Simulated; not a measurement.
K2S (anti-fluorite): measured values beside static-lattice DFT from the program (plane waves, PAW), each functional on its own relaxed cell.

Basis and source of the measured values:
- a, V: temperature not stated; as given in Syrotyuk, Shved, Condensed Matter Physics (2015), arXiv:1510.06546
- ΔH_f: room temperature; 298 K; as given in Yubo Zhang, Daniil A. Kitchaev, Julia Yang et al., npj Computational Materials (2018), doi:10.1038/s41524-018-0065-z

```csv
quantity,measured,PBEsol,r²SCAN
a (Å),?,7.336,7.406
V (Å³/atom),?,32.90,33.85
ΔH_f (eV/atom),?,-1.08,-1.26
```

Problem. Complete the blanks.

Solution. 
- a (Å), measured: 7.391
- V (Å³/atom), measured: 33.65
- ΔH_f (eV/atom), measured: -1.31

Where the basis is not the static lattice, differences also hold thermal and zero-point effects, which the calculations leave out.

All cells were relaxed under the symmetry of their starts (and spin orders); stability against distortions was not tested throughout.

Potentials: the later of the program's two PAW sets.

The program is a plane-wave DFT code.

Formation energies count from the lowest solids of the elements computed at the same level, not from gases.
